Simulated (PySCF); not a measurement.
# cis-3-hexene: geometry, NMR shifts, spin-spin couplings, electronic excitations and core binding energies

Aim: predict the NMR shifts, spin-spin couplings, electronic excitations and core binding energies of cis-3-hexene (`CC/C=C\CC`).

The runs use PySCF 2.14.0, with density-fitted response routines of our own; the level of theory stands in each step. All values are computed, except where a source is named. Atoms count from 0, in the outputs and in this text.

**1. The starting structure**

18 atoms, charge 0, multiplicity 1; geometry from: MMFF94s.

Bonds of the start (Å): C0–C1 1.52, C1–C2 1.50, C2–C3 1.34, C3–C4 1.50, C4–C5 1.52, C0–H6 1.10, C0–H7 1.10, C0–H8 1.09, C1–H9 1.09, C1–H10 1.10, C2–H11 1.09, C3–H12 1.09, C4–H13 1.09, C4–H14 1.10, C5–H15 1.10, C5–H16 1.10, C5–H17 1.09.

**2. Geometry optimisation at PBE0-D3(BJ)/def2-SVP**

The job: settings as JSON, then the geometry in Å.

```
{"job": {"xc": "PBE0", "basis": "def2-SVP", "d3": "d3bj", "grid": 1, "kind": "geom"}, "charge": 0, "multiplicity": 1}
C     -2.646826    -0.306320     0.158662
C     -1.446750     0.181644    -0.637057
C     -0.554849     1.054135     0.198170
C      0.671415     0.761620     0.660853
C      1.424588    -0.526938     0.497510
C      2.603849    -0.363080    -0.447981
H     -2.333119    -0.918943     1.010673
H     -3.238387     0.532620     0.540692
H     -3.297813    -0.916772    -0.475358
H     -0.909224    -0.676776    -1.050734
H     -1.795220     0.766257    -1.496686
H     -0.958344     2.040134     0.428331
H      1.187359     1.527291     1.240099
H      0.780029    -1.335792     0.140790
H      1.790468    -0.840482     1.482389
H      2.269171    -0.076983    -1.450867
H      3.298480     0.403541    -0.088132
H      3.155173    -1.305157    -0.531348
```

The run is started by

```
> OMP_NUM_THREADS=1 python probes_run.py task.json out
```

One launch serves the whole session: the jobs run in the order shown.

**Question.** This job is followed by: GIAO PBE0/pcSseg-1 NMR shielding, non-relativistic, gas phase; B3LYP/pcJ-1 indirect spin-spin coupling, non-relativistic, gas phase; TDDFT PBE0/def2-SVPD, vertical, gas phase, core orbitals frozen in the response; GIAO KT3/pcSseg-1 NMR shielding, non-relativistic, gas phase; delta-SCF UKS SCAN, pcX-2 on the ionised atom, pcseg-1 elsewhere, spin-free X2C. What will the session give for the following? point group; rotational constants (main isotopes); 13C shifts against TMS (PBE0/pcSseg-1, means over atoms taken as alike); 1H shifts against TMS (PBE0/pcSseg-1, means over atoms taken as alike); largest coupling of the table (B3LYP/pcJ-1); lowest singlet (PBE0/def2-SVPD); brightest single state of those computed; lowest triplet; vertical ionisation energy (ΔSCF); C1s binding energies, SCAN/pcX-2; range of the shift of C2.

**Answer**, as computed:

| quantity | value |
| --- | --- |
| point group | C2 |
| rotational constants (main isotopes) | 8.21, 1.55, 1.47 GHz |
| 13C shifts against TMS (PBE0/pcSseg-1, means over atoms taken as alike) | 139.3, 23.6, 16.6 ppm |
| 1H shifts against TMS (PBE0/pcSseg-1, means over atoms taken as alike) | 5.59, 2.02, 0.95 ppm |
| largest coupling of the table (B3LYP/pcJ-1) | 1J(C,H) C2–H11, 158.9 Hz |
| lowest singlet (PBE0/def2-SVPD) | 6.58 eV (188 nm), f = 0.151 |
| brightest single state of those computed | state 4, 7.36 eV, f = 0.260 |
| lowest triplet | 4.29 eV |
| vertical ionisation energy (ΔSCF) | 8.93 eV |
| C1s binding energies, SCAN/pcX-2 | C1 290.54, C0 290.45, C2 289.92 eV |
| range of the shift of C2 | 128.4 to 139.3 ppm |

What this shows: Relaxing lowered the energy by 0.032 eV in 5 steps; the close pair that moved most is C1–H10, from 1.096 to 1.105 Å. No frequency check was run at this level, so the end point may be a saddle. H11, H12 (mean) (hydrogen on an alkene CH) lies farthest downfield among hydrogen, at 5.59 ppm; a vinylic proton, deshielded by the sp2 carbon and the C=C anisotropy. At PBE0/pcSseg-1: The largest span, 215 ppm, is at C2, C3, where the paramagnetic term is -212 ppm. Couplings across rotatable bonds belong to this one conformer; where others are populated, the observed values are averages. The first singlet state (HOMO→LUMO 0.64, HOMO→LUMO+1 0.35) lies at 6.58 eV and is bright; of the 10 states computed, the strongest absorption comes from state 4 at 7.36 eV. The lowest triplet lies 2.29 eV below the lowest singlet (triplets in Tamm-Dancoff, singlets in full TDDFT). At PBE0/def2-SVPD, the highest states lie near or above the ionisation energy, where they hang on the basis. ΔSCF puts the ionisation energy at 8.93 eV, 1.98 eV above −ε(HOMO). The dipole moment, 0.30 D, compares with 0.34 D measured (one conformer here). The C1s levels kept as sound span 0.62 eV, from C2 (alkene CH) up to C1 (allylic sp3 CH2).

**Sources of the measured values.**

From Muller, Mokrushina, Arlt, J. Chem. Eng. Data 57 (2012) 1231, supporting information: dipole moment (phase not stated) 0.339 D.

Time and hardware: 6 timed runs behind this (inputs of 18 atoms) took 20 to 57 s of wall time each (median 41 s), on one thread of Intel Xeon 6975P-C. For example: KT3/pcSseg-1 NMR shielding, 20 s; PBE0/pcSseg-1 NMR shielding, 23 s; PBE0-D3(BJ)/def2-SVP geometry optimisation, 40 s; TDDFT PBE0/def2-SVPD, 51 s; B3LYP/pcJ-1 indirect spin-spin coupling, 57 s. Each time covers all that its run computed. The hosts were shared, so the times are rough.
